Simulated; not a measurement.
Ti₂Ga: vacancies and the chemical potential

The calculation used DFT PBE, scalar-relativistic, plane waves, PAW.

Plane waves to 420 eV, a k mesh through Γ of 6×6×6 on the computed 17-atom cell and Gaussian smearing (0.10 eV); no spin polarisation.

The ordered crystal (P6_3/mmc, 16.20 Å³/atom, no gap on the mesh), relaxed at this level:

```cif
data_structure
_symmetry_space_group_name_H-M 'P 1'
_symmetry_Int_Tables_number 1
_cell_length_a 4.5302
_cell_length_b 4.5302
_cell_length_c 5.4692
_cell_angle_alpha 90.000
_cell_angle_beta 90.000
_cell_angle_gamma 120.000
_cell_volume 97.21
loop_
_atom_site_label
_atom_site_type_symbol
_atom_site_fract_x
_atom_site_fract_y
_atom_site_fract_z
_atom_site_occupancy
Ti1 Ti 0.33333 0.66667 0.75000 1
Ti2 Ti 0.66667 0.33333 0.25000 1
Ti3 Ti 0.00000 0.00000 0.00000 1
Ti4 Ti 0.00000 0.00000 0.50000 1
Ga1 Ga 0.33333 0.66667 0.25000 1
Ga2 Ga 0.66667 0.33333 0.75000 1
```

The crystal stands on its own mesh of 12×12×8. The changed cells were relaxed on coarser meshes and computed once more on meshes like the one named, which can leave forces up to 0.25 eV/Å.

The crystal forms from the elements' standard states with -0.403 eV/atom, or -1.21 eV per Ga. From a supercell of 18 atoms neutral Ga atoms were removed at random and the cells relaxed:

| Ga removed | energy a vacancy, Ga-rich (eV) | volume / perfect | gap on mesh (eV) |
| --- | --- | --- | --- |
| 1 | 2.48 | 0.976 | 0.00 |

Over what range can the formation energy of the neutral Ga vacancy move?

With k vacancies in the cell, E_v = [E(defect cell) − E(perfect cell)]/k + μ(Ga). With μ counted from the standard state, the compound is stable against the two elements for -1.21 eV ≤ Δμ ≤ 0, so for the most dilute cell E_v runs from 2.48 eV (Ga-rich) to 2.48 − 1.21 = 1.27 eV (Ti-rich). At 1000 K the site fraction 1/[1 + exp(E_v/k_BT)] spans 3e-13 to 4e-7. Other phases of the two elements can narrow the range. Vacancies of Ti, antisites and interstitials weren't computed and can be far cheaper. Even the most dilute cell lacks 16.7 % of its Ga, far from an isolated defect.

A cell with an odd number of electrons, run without spin, has no gap by construction; a spin-polarised state may open one and lie lower.

Cost: 4 runs of about 34 core-minutes in all (earlier runs that led there not counted), on Intel Xeon Platinum 8259CL (Skylake/Cascade Lake) (shared hosts).